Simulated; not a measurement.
With plane-wave PAW PBE, SiC in the wurtzite structure (P6_3mc) relaxes to a = 3.092 Å, c = 5.074 Å. Si has 4 nearest neighbours from 1.89 Å (tetrahedral); C has 4 nearest neighbours from 1.89 Å (tetrahedral). Against the elements it lies at -0.20 eV/atom, with no fitted shifts.

The Kohn–Sham gap is 2.31 eV (indirect). The valence maximum lies at Γ and the conduction minimum at K (2 equivalent valleys). Electrons at the band edge weigh 0.27, 0.44, 0.44 mₑ (principal values).

An equation-of-state fit gives a bulk modulus of 213 GPa.

Measured, for comparison: gap (eV) 3.33 [temperature not stated; as given in Daiki Deguchi, Kazunori Sato, Hiori Kino et al., Japanese Journal of Applied Physics (2016), arXiv:1512.06930] against 2.31; a (Å) 3.076 [room temperature; as given in Beate Paulus, Fa-Jian Shi, Hermann Stoll, Journal of Physics Condensed Matter (1997), arXiv:cond-mat/9701136] against 3.092; c (Å) 5.048 [room temperature; as given in Beate Paulus, Fa-Jian Shi, Hermann Stoll, Journal of Physics Condensed Matter (1997), arXiv:cond-mat/9701136] against 5.074. The calculation is for a static lattice.

The cell was relaxed with PBE under the symmetry of its start. The references are the lowest solids computed at this level, not always the standard phases.

Potentials: the later of the program's two PAW sets.
